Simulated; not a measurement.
# SiNH (singlet): PBE0, B3LYP, r2SCAN0 over a scan of the distance Si1–N2, 6-31G, part 2 of 3

Gaussian basis; 6-31G, all electrons in the functionals. The steps go on from the part before.

**10. PBE0, 3.327 Å**

in.yaml reads:

```yaml
crystal:
  periodic: [false, false, false]
  atoms:
    - {symbol: Si, position_ang: [0.000000, 0.000000, 2.551205]}
    - {symbol: N, position_ang: [0.000000, 0.000000, -0.775795]}
    - {symbol: H, position_ang: [0.000000, 0.000000, -1.775411]}
basis:
  gaussian: {orbitals: 6-31G}
magnetization: {spin_polarized: true, initial_magnetization: 0}
hamiltonian: {xc: {name: PBE0}}
output: {orbitals: {seedname: orbitals}}
```

Command:

```sh
dft run in.yaml --threads 1 --pin off --events-out ev --progress --plain --max-ram 2393MiB
```

Output, shortened:

```text
Functional definition: PBE0
  name "PBE0"
  cite "Adamo & Barone, J. Chem. Phys. 110, 6158 (1999) doi:10.1063/1.478522"
  cite "Perdew, Burke & Ernzerhof, Phys. Rev. Lett. 77, 3865 (1996) doi:10.1103/PhysRevLett.77.3865"
  parent pbe
[...]
304 factors; integrals over basis functions are off by at most 3.9e-4 eV
[...]
mean field -9370.95216079 eV, -344.3761400495 hartree, gradient 6.4e-6 eV, S^2 1.969118; 3 other end points of the search recorded, 0 dependent functions left out
reference -9370.95218269 eV, -344.3761408542 hartree; 11, 11 occupied and 13, 13 virtual orbitals, 304 factors
Total energy: -9370.95218269 eV, -344.3761408542 hartree
```

Wall time 3.5 s (1 thread of AMD EPYC, shared host).

From the report: ⟨S²⟩ of the determinant 1.969 (pure singlet: 0.00). The determinant is far from a pure spin state, so its energy mixes those of several spin states (harmless only where they are near-degenerate, as at dissociation).

From 1.546 Å: +5.345 eV.

The fields below are evaluated on a grid from the run's orbitals.

Frontier orbitals at PBE0/6-31G (alpha spin), with the share of their density that lies nearest to each atom:

```csv
orbital,energy (eV),lies on
HOMO-1,-5.19,Si1 97 %
HOMO,-5.19,Si1 97 %
LUMO,-2.80,Si1 91 %; N2 8 %
```

ELF in a plane through or near 3 of the atoms.

Ten even steps from ' ' (0.00) to '@' (1.00):
```
                                    ..::::::..          
                                  ..::==++++--::        
                                  --++**####**==..      
                      ....        ==**%%%%%%##**::      
                      ..::::      ==**%%%%%%##**--      
                  ....==++++..    ==##@@@@@@%%##--      
            ..::--::--**####==..  ==##%%%%%%%%##--      
            --**%%##**##%%%%**::  ==**--..::****--      
            ++%%@@@@%%++##%%##--  ::--..++::::==::      
          ..**@@@@@@@@--==%%%%--  ::::==####..--::      
          ..**@@@@@@@@====%%%%--  ::::==####..--::      
            ++%%@@@@%%++##%%##--  ::--..**--::==::      
            --**%%##**##%%%%**::  ==**--::::****--      
            ..::==----**####==..  ==##%%##%%%%##--      
                  ....==++++..    ==##@@@@@@%%##--      
                      ..::::      ==**%%@@%%##**--      
                      ......      ==**%%%%%%##++::      
                                  --++**####**==..      
                                  ..::==++++--::        
                                    ..::::::..          
```
The map spans 10.3 Å across and 5.2 Å up, centred on the molecule. Atoms in the plane (x, y in Å): Si1 (2.6, 0.0), N2 (-0.8, 0.0), H3 (-1.8, 0.0).

log10 of the density (e/Å³) in the same plane.

Ten even steps from ' ' (-4.0) to '@' (1.8):
```
                              ....::::::::::::::....    
                      ..........::::----------::::....  
                ....::::::::::::::----======----::::..  
              ..::::--------::::----============--::::..
            ....::----====--------======++++====--::::..
          ..::::--============----====++++++++==----::..
          ..::--==++++++++++========++++****++++==--::..
        ..::--==++++********++====++++******++++==--::..
        ..::--==****########++++==++++**%%##**++==--::..
        ..::==++**####%%%%##**++==++++##@@@@**++==--::..
        ..::==++**####%%%%##**++==++++##@@@@**++==--::..
        ..::--==****########++++==++++**%%##**++==--::..
        ..::--==++**********++====++++******++++==--::..
          ..::--==++++++++++========++++****++++==--::..
          ..::::--============----====++++++++==----::..
            ....::------==--------======++++====--::::..
              ..::::--------::::----============--::::..
                ....::::::::::::::----======----::::..  
                      ..........::::----------::::....  
                              ....::::::::::::::....    
```
The map spans 10.3 Å across and 5.2 Å up, centred on the molecule. Atoms in the plane (x, y in Å): Si1 (2.6, 0.0), N2 (-0.8, 0.0), H3 (-1.8, 0.0).

On the surface of density 0.002 e/bohr³ the electrostatic potential runs from -0.56 V near Si1 to 2.04 V near H3.

The spin density lies nearest to Si1 48 %; N2 47 % (beta excess).

**11. PBE0, 4.137 Å**

in.yaml reads:

```yaml
crystal:
  periodic: [false, false, false]
  atoms:
    - {symbol: Si, position_ang: [0.000000, 0.000000, 3.091205]}
    - {symbol: N, position_ang: [0.000000, 0.000000, -1.045795]}
    - {symbol: H, position_ang: [0.000000, 0.000000, -2.045411]}
basis:
  gaussian: {orbitals: 6-31G}
magnetization: {spin_polarized: true, initial_magnetization: 0}
hamiltonian: {xc: {name: PBE0}}
output: {orbitals: {seedname: orbitals}}
```

The command is unchanged.

Output, shortened:

```text
Functional definition: PBE0
  name "PBE0"
  cite "Adamo & Barone, J. Chem. Phys. 110, 6158 (1999) doi:10.1063/1.478522"
  cite "Perdew, Burke & Ernzerhof, Phys. Rev. Lett. 77, 3865 (1996) doi:10.1103/PhysRevLett.77.3865"
  parent pbe
[...]
304 factors; integrals over basis functions are off by at most 4.0e-4 eV
[...]
mean field -9370.78600801 eV, -344.3700340474 hartree, gradient 2.0e-6 eV, S^2 2.002308; 3 other end points of the search recorded, 0 dependent functions left out
reference -9370.78603131 eV, -344.3700349036 hartree; 11, 11 occupied and 13, 13 virtual orbitals, 304 factors
Total energy: -9370.78603131 eV, -344.3700349036 hartree
```

Run time: 5.5 s. Hardware: 1 thread of AMD EPYC, shared host.

From the report: ⟨S²⟩ of the determinant 2.002 (pure singlet: 0.00). The determinant is far from a pure spin state, so its energy mixes those of several spin states (harmless only where they are near-degenerate, as at dissociation).

From 1.546 Å: +5.511 eV.

**12. PBE0, 5.242 Å**

in.yaml reads:

```yaml
crystal:
  periodic: [false, false, false]
  atoms:
    - {symbol: Si, position_ang: [0.000000, 0.000000, -3.827872]}
    - {symbol: N, position_ang: [0.000000, 0.000000, 1.414128]}
    - {symbol: H, position_ang: [0.000000, 0.000000, 2.413744]}
basis:
  gaussian: {orbitals: 6-31G}
magnetization: {spin_polarized: true, initial_magnetization: 0}
hamiltonian: {xc: {name: PBE0}}
output: {orbitals: {seedname: orbitals}}
```

Launched as before.

Output, shortened:

```text
Functional definition: PBE0
  name "PBE0"
  cite "Adamo & Barone, J. Chem. Phys. 110, 6158 (1999) doi:10.1063/1.478522"
  cite "Perdew, Burke & Ernzerhof, Phys. Rev. Lett. 77, 3865 (1996) doi:10.1103/PhysRevLett.77.3865"
  parent pbe
[...]
304 factors; integrals over basis functions are off by at most 4.1e-4 eV
[...]
mean field -9370.72720112 eV, -344.3678729342 hartree, gradient 1.7e-6 eV, S^2 2.003918; 4 other end points of the search recorded, 0 dependent functions left out
reference -9370.72722465 eV, -344.3678737988 hartree; 11, 11 occupied and 13, 13 virtual orbitals, 304 factors
Total energy: -9370.72722465 eV, -344.3678737988 hartree
```

Wall time 6.5 s (1 thread of AMD EPYC, shared host).

From the report: ⟨S²⟩ of the determinant 2.004 (pure singlet: 0.00). The determinant is far from a pure spin state, so its energy mixes those of several spin states (harmless only where they are near-degenerate, as at dissociation).

From 1.546 Å: +5.570 eV.

**13. B3LYP, 1.258 Å**

in.yaml reads:

```yaml
crystal:
  periodic: [false, false, false]
  atoms:
    - {symbol: Si, position_ang: [0.000000, 0.000000, 1.171872]}
    - {symbol: N, position_ang: [0.000000, 0.000000, -0.086128]}
    - {symbol: H, position_ang: [0.000000, 0.000000, -1.085744]}
basis:
  gaussian: {orbitals: 6-31G}
hamiltonian: {xc: {name: B3LYP}}
```

Same command.

Output, shortened:

```text
Functional definition: B3LYP
  name "B3LYP"
  cite "Stephens, Devlin, Chabalowski & Frisch, J. Phys. Chem. 98, 11623 (1994) doi:10.1021/j100096a001"
  cite "Becke, Phys. Rev. A 38, 3098 (1988) doi:10.1103/PhysRevA.38.3098"
  cite "Lee, Yang & Parr, Phys. Rev. B 37, 785 (1988) doi:10.1103/PhysRevB.37.785"
  cite "Vosko, Wilk & Nusair, Can. J. Phys. 58, 1200 (1980) doi:10.1139/p80-159"
[...]
309 factors; integrals over basis functions are off by at most 2.1e-4 eV
[...]
mean field -9376.97968471 eV, -344.5976474681 hartree, gradient 3.8e-6 eV, S^2 0.000000; 0 other end points of the search recorded, 0 dependent functions left out
reference -9376.97984720 eV, -344.5976534394 hartree; 11, 11 occupied and 13, 13 virtual orbitals, 309 factors
Total energy: -9376.97984720 eV, -344.5976534394 hartree
```

Wall time 1.1 s (1 thread of AMD EPYC, shared host).

**14. B3LYP, 1.421 Å**

in.yaml reads:

```yaml
crystal:
  periodic: [false, false, false]
  atoms:
    - {symbol: Si, position_ang: [0.000000, 0.000000, 1.280539]}
    - {symbol: N, position_ang: [0.000000, 0.000000, -0.140461]}
    - {symbol: H, position_ang: [0.000000, 0.000000, -1.140077]}
basis:
  gaussian: {orbitals: 6-31G}
hamiltonian: {xc: {name: B3LYP}}
```

Launched as before.

Output, shortened:

```text
Functional definition: B3LYP
  name "B3LYP"
  cite "Stephens, Devlin, Chabalowski & Frisch, J. Phys. Chem. 98, 11623 (1994) doi:10.1021/j100096a001"
  cite "Becke, Phys. Rev. A 38, 3098 (1988) doi:10.1103/PhysRevA.38.3098"
  cite "Lee, Yang & Parr, Phys. Rev. B 37, 785 (1988) doi:10.1103/PhysRevB.37.785"
  cite "Vosko, Wilk & Nusair, Can. J. Phys. 58, 1200 (1980) doi:10.1139/p80-159"
[...]
307 factors; integrals over basis functions are off by at most 2.3e-4 eV
[...]
mean field -9381.09317448 eV, -344.7488154289 hartree, gradient 5.6e-7 eV, S^2 0.000000; 0 other end points of the search recorded, 0 dependent functions left out
reference -9381.09334129 eV, -344.7488215589 hartree; 11, 11 occupied and 13, 13 virtual orbitals, 307 factors
Total energy: -9381.09334129 eV, -344.7488215589 hartree
```

Run time: 1.9 s. Hardware: 1 thread of AMD EPYC, shared host.

**15. B3LYP, 1.546 Å**

in.yaml reads:

```yaml
crystal:
  periodic: [false, false, false]
  atoms:
    - {symbol: Si, position_ang: [0.000000, 0.000000, -1.363630]}
    - {symbol: N, position_ang: [0.000000, 0.000000, 0.182007]}
    - {symbol: H, position_ang: [0.000000, 0.000000, 1.181623]}
basis:
  gaussian: {orbitals: 6-31G}
hamiltonian: {xc: {name: B3LYP}}
```

Launched as before.

Output, shortened:

```text
Functional definition: B3LYP
  name "B3LYP"
  cite "Stephens, Devlin, Chabalowski & Frisch, J. Phys. Chem. 98, 11623 (1994) doi:10.1021/j100096a001"
  cite "Becke, Phys. Rev. A 38, 3098 (1988) doi:10.1103/PhysRevA.38.3098"
  cite "Lee, Yang & Parr, Phys. Rev. B 37, 785 (1988) doi:10.1103/PhysRevB.37.785"
  cite "Vosko, Wilk & Nusair, Can. J. Phys. 58, 1200 (1980) doi:10.1139/p80-159"
[...]
305 factors; integrals over basis functions are off by at most 2.4e-4 eV
[...]
mean field -9382.03063598 eV, -344.7832665034 hartree, gradient 8.7e-6 eV, S^2 0.000000; 0 other end points of the search recorded, 0 dependent functions left out
reference -9382.03080380 eV, -344.7832726708 hartree; 11, 11 occupied and 13, 13 virtual orbitals, 305 factors
Total energy: -9382.03080380 eV, -344.7832726708 hartree
```

Run time: 1.4 s. Hardware: 1 thread of AMD EPYC, shared host.

**16. B3LYP, 1.666 Å**

in.yaml reads:

```yaml
crystal:
  periodic: [false, false, false]
  atoms:
    - {symbol: Si, position_ang: [0.000000, 0.000000, -1.443872]}
    - {symbol: N, position_ang: [0.000000, 0.000000, 0.222128]}
    - {symbol: H, position_ang: [0.000000, 0.000000, 1.221744]}
basis:
  gaussian: {orbitals: 6-31G}
magnetization: {spin_polarized: true, initial_magnetization: 0}
hamiltonian: {xc: {name: B3LYP}}
```

The command is unchanged.

Output, shortened:

```text
Functional definition: B3LYP
  name "B3LYP"
  cite "Stephens, Devlin, Chabalowski & Frisch, J. Phys. Chem. 98, 11623 (1994) doi:10.1021/j100096a001"
  cite "Becke, Phys. Rev. A 38, 3098 (1988) doi:10.1103/PhysRevA.38.3098"
  cite "Lee, Yang & Parr, Phys. Rev. B 37, 785 (1988) doi:10.1103/PhysRevB.37.785"
  cite "Vosko, Wilk & Nusair, Can. J. Phys. 58, 1200 (1980) doi:10.1139/p80-159"
[...]
304 factors; integrals over basis functions are off by at most 2.6e-4 eV
[...]
mean field -9381.99508461 eV, -344.7819600146 hartree, gradient 1.9e-5 eV, S^2 0.000000; 0 other end points of the search recorded, 0 dependent functions left out
reference -9381.99525084 eV, -344.7819661235 hartree; 11, 11 occupied and 13, 13 virtual orbitals, 304 factors
Total energy: -9381.99525084 eV, -344.7819661235 hartree
```

It took 1.9 s on 1 thread of AMD EPYC, shared host.

From the report: ⟨S²⟩ of the determinant 0.000 (pure singlet: 0.00).

From 1.546 Å: +0.036 eV.

**17. B3LYP, 1.872 Å**

in.yaml reads:

```yaml
crystal:
  periodic: [false, false, false]
  atoms:
    - {symbol: Si, position_ang: [0.000000, 0.000000, 1.581205]}
    - {symbol: N, position_ang: [0.000000, 0.000000, -0.290795]}
    - {symbol: H, position_ang: [0.000000, 0.000000, -1.290411]}
basis:
  gaussian: {orbitals: 6-31G}
magnetization: {spin_polarized: true, initial_magnetization: 0}
hamiltonian: {xc: {name: B3LYP}}
```

Same command.

Output, shortened:

```text
Functional definition: B3LYP
  name "B3LYP"
  cite "Stephens, Devlin, Chabalowski & Frisch, J. Phys. Chem. 98, 11623 (1994) doi:10.1021/j100096a001"
  cite "Becke, Phys. Rev. A 38, 3098 (1988) doi:10.1103/PhysRevA.38.3098"
  cite "Lee, Yang & Parr, Phys. Rev. B 37, 785 (1988) doi:10.1103/PhysRevB.37.785"
  cite "Vosko, Wilk & Nusair, Can. J. Phys. 58, 1200 (1980) doi:10.1139/p80-159"
[...]
304 factors; integrals over basis functions are off by at most 3.0e-4 eV
[...]
mean field -9380.91895701 eV, -344.7424130550 hartree, gradient 2.1e-6 eV, S^2 0.000000; 2 other end points of the search recorded, 0 dependent functions left out
reference -9380.91911847 eV, -344.7424189883 hartree; 11, 11 occupied and 13, 13 virtual orbitals, 304 factors
Total energy: -9380.91911847 eV, -344.7424189883 hartree
```

It took 2.4 s on 1 thread of AMD EPYC, shared host.

From the report: ⟨S²⟩ of the determinant 0.000 (pure singlet: 0.00).

From 1.546 Å: +1.112 eV.

**18. B3LYP, 2.150 Å**

in.yaml reads:

```yaml
crystal:
  periodic: [false, false, false]
  atoms:
    - {symbol: Si, position_ang: [0.000000, 0.000000, 1.766539]}
    - {symbol: N, position_ang: [0.000000, 0.000000, -0.383461]}
    - {symbol: H, position_ang: [0.000000, 0.000000, -1.383077]}
basis:
  gaussian: {orbitals: 6-31G}
magnetization: {spin_polarized: true, initial_magnetization: 0}
hamiltonian: {xc: {name: B3LYP}}
```

Same command.

Output, shortened:

```text
Functional definition: B3LYP
  name "B3LYP"
  cite "Stephens, Devlin, Chabalowski & Frisch, J. Phys. Chem. 98, 11623 (1994) doi:10.1021/j100096a001"
  cite "Becke, Phys. Rev. A 38, 3098 (1988) doi:10.1103/PhysRevA.38.3098"
  cite "Lee, Yang & Parr, Phys. Rev. B 37, 785 (1988) doi:10.1103/PhysRevB.37.785"
  cite "Vosko, Wilk & Nusair, Can. J. Phys. 58, 1200 (1980) doi:10.1139/p80-159"
[...]
304 factors; integrals over basis functions are off by at most 3.0e-4 eV
[...]
mean field -9379.10114429 eV, -344.6756096696 hartree, gradient 7.4e-6 eV, S^2 0.743877; 6 other end points of the search recorded, 0 dependent functions left out
reference -9379.10130776 eV, -344.6756156769 hartree; 11, 11 occupied and 13, 13 virtual orbitals, 304 factors
Total energy: -9379.10130776 eV, -344.6756156769 hartree
```

It took 8.5 s on 1 thread of AMD EPYC, shared host.

From the report: ⟨S²⟩ of the determinant 0.744 (pure singlet: 0.00). The determinant is far from a pure spin state, so its energy mixes those of several spin states (harmless only where they are near-degenerate, as at dissociation).

From 1.546 Å: +2.929 eV.

**19. B3LYP, 2.454 Å**

in.yaml reads:

```yaml
crystal:
  periodic: [false, false, false]
  atoms:
    - {symbol: Si, position_ang: [0.000000, 0.000000, 1.969205]}
    - {symbol: N, position_ang: [0.000000, 0.000000, -0.484795]}
    - {symbol: H, position_ang: [0.000000, 0.000000, -1.484411]}
basis:
  gaussian: {orbitals: 6-31G}
magnetization: {spin_polarized: true, initial_magnetization: 0}
hamiltonian: {xc: {name: B3LYP}}
```

Launched as before.

Output, shortened:

```text
Functional definition: B3LYP
  name "B3LYP"
  cite "Stephens, Devlin, Chabalowski & Frisch, J. Phys. Chem. 98, 11623 (1994) doi:10.1021/j100096a001"
  cite "Becke, Phys. Rev. A 38, 3098 (1988) doi:10.1103/PhysRevA.38.3098"
  cite "Lee, Yang & Parr, Phys. Rev. B 37, 785 (1988) doi:10.1103/PhysRevB.37.785"
  cite "Vosko, Wilk & Nusair, Can. J. Phys. 58, 1200 (1980) doi:10.1139/p80-159"
[...]
304 factors; integrals over basis functions are off by at most 3.2e-4 eV
[...]
mean field -9377.81048071 eV, -344.6281786580 hartree, gradient 1.6e-5 eV, S^2 1.370932; 5 other end points of the search recorded, 0 dependent functions left out
reference -9377.81065384 eV, -344.6281850201 hartree; 11, 11 occupied and 13, 13 virtual orbitals, 304 factors
Total energy: -9377.81065384 eV, -344.6281850201 hartree
```

Run time: 4.7 s. Hardware: 1 thread of AMD EPYC, shared host.

From the report: ⟨S²⟩ of the determinant 1.371 (pure singlet: 0.00). The determinant is far from a pure spin state, so its energy mixes those of several spin states (harmless only where they are near-degenerate, as at dissociation).

From 1.546 Å: +4.220 eV.

**20. B3LYP, 2.818 Å**

in.yaml reads:

```yaml
crystal:
  periodic: [false, false, false]
  atoms:
    - {symbol: Si, position_ang: [0.000000, 0.000000, 2.211872]}
    - {symbol: N, position_ang: [0.000000, 0.000000, -0.606128]}
    - {symbol: H, position_ang: [0.000000, 0.000000, -1.605744]}
basis:
  gaussian: {orbitals: 6-31G}
magnetization: {spin_polarized: true, initial_magnetization: 0}
hamiltonian: {xc: {name: B3LYP}}
```

Same command.

Output, shortened:

```text
Functional definition: B3LYP
  name "B3LYP"
  cite "Stephens, Devlin, Chabalowski & Frisch, J. Phys. Chem. 98, 11623 (1994) doi:10.1021/j100096a001"
  cite "Becke, Phys. Rev. A 38, 3098 (1988) doi:10.1103/PhysRevA.38.3098"
  cite "Lee, Yang & Parr, Phys. Rev. B 37, 785 (1988) doi:10.1103/PhysRevB.37.785"
  cite "Vosko, Wilk & Nusair, Can. J. Phys. 58, 1200 (1980) doi:10.1139/p80-159"
[...]
304 factors; integrals over basis functions are off by at most 3.7e-4 eV
[...]
mean field -9377.01276518 eV, -344.5988631529 hartree, gradient 6.3e-6 eV, S^2 1.737423; 7 other end points of the search recorded, 0 dependent functions left out
reference -9377.01293886 eV, -344.5988695355 hartree; 11, 11 occupied and 13, 13 virtual orbitals, 304 factors
Total energy: -9377.01293886 eV, -344.5988695355 hartree
```

Wall time 5.5 s (1 thread of AMD EPYC, shared host).

From the report: ⟨S²⟩ of the determinant 1.737 (pure singlet: 0.00). The determinant is far from a pure spin state, so its energy mixes those of several spin states (harmless only where they are near-degenerate, as at dissociation).

From 1.546 Å: +5.018 eV.

**21. B3LYP, 3.327 Å**

in.yaml reads:

```yaml
crystal:
  periodic: [false, false, false]
  atoms:
    - {symbol: Si, position_ang: [0.000000, 0.000000, 2.551205]}
    - {symbol: N, position_ang: [0.000000, 0.000000, -0.775795]}
    - {symbol: H, position_ang: [0.000000, 0.000000, -1.775411]}
basis:
  gaussian: {orbitals: 6-31G}
magnetization: {spin_polarized: true, initial_magnetization: 0}
hamiltonian: {xc: {name: B3LYP}}
```

Launched as before.

Output, shortened:

```text
Functional definition: B3LYP
  name "B3LYP"
  cite "Stephens, Devlin, Chabalowski & Frisch, J. Phys. Chem. 98, 11623 (1994) doi:10.1021/j100096a001"
  cite "Becke, Phys. Rev. A 38, 3098 (1988) doi:10.1103/PhysRevA.38.3098"
  cite "Lee, Yang & Parr, Phys. Rev. B 37, 785 (1988) doi:10.1103/PhysRevB.37.785"
  cite "Vosko, Wilk & Nusair, Can. J. Phys. 58, 1200 (1980) doi:10.1139/p80-159"
[...]
304 factors; integrals over basis functions are off by at most 3.9e-4 eV
[...]
mean field -9376.57547243 eV, -344.5827929407 hartree, gradient 1.0e-5 eV, S^2 1.934561; 5 other end points of the search recorded, 0 dependent functions left out
reference -9376.57565747 eV, -344.5827997407 hartree; 11, 11 occupied and 13, 13 virtual orbitals, 304 factors
Total energy: -9376.57565747 eV, -344.5827997407 hartree
```

Run time: 3.2 s. Hardware: 1 thread of AMD EPYC, shared host.

From the report: ⟨S²⟩ of the determinant 1.935 (pure singlet: 0.00). The determinant is far from a pure spin state, so its energy mixes those of several spin states (harmless only where they are near-degenerate, as at dissociation).

From 1.546 Å: +5.455 eV.

**22. B3LYP, 4.137 Å**

in.yaml reads:

```yaml
crystal:
  periodic: [false, false, false]
  atoms:
    - {symbol: Si, position_ang: [0.000000, 0.000000, 3.091205]}
    - {symbol: N, position_ang: [0.000000, 0.000000, -1.045795]}
    - {symbol: H, position_ang: [0.000000, 0.000000, -2.045411]}
basis:
  gaussian: {orbitals: 6-31G}
magnetization: {spin_polarized: true, initial_magnetization: 0}
hamiltonian: {xc: {name: B3LYP}}
```

Same command.

Output, shortened:

```text
Functional definition: B3LYP
  name "B3LYP"
  cite "Stephens, Devlin, Chabalowski & Frisch, J. Phys. Chem. 98, 11623 (1994) doi:10.1021/j100096a001"
  cite "Becke, Phys. Rev. A 38, 3098 (1988) doi:10.1103/PhysRevA.38.3098"
  cite "Lee, Yang & Parr, Phys. Rev. B 37, 785 (1988) doi:10.1103/PhysRevB.37.785"
  cite "Vosko, Wilk & Nusair, Can. J. Phys. 58, 1200 (1980) doi:10.1139/p80-159"
[...]
304 factors; integrals over basis functions are off by at most 4.0e-4 eV
[...]
mean field -9376.39190849 eV, -344.5760470902 hartree, gradient 8.0e-6 eV, S^2 1.999507; 8 other end points of the search recorded, 0 dependent functions left out
reference -9376.39210832 eV, -344.5760544340 hartree; 11, 11 occupied and 13, 13 virtual orbitals, 304 factors
Total energy: -9376.39210832 eV, -344.5760544340 hartree
```

It took 4.4 s on 1 thread of AMD EPYC, shared host.

From the report: ⟨S²⟩ of the determinant 2.000 (pure singlet: 0.00). The determinant is far from a pure spin state, so its energy mixes those of several spin states (harmless only where they are near-degenerate, as at dissociation).

From 1.546 Å: +5.639 eV.

[end of part 2 of 3]
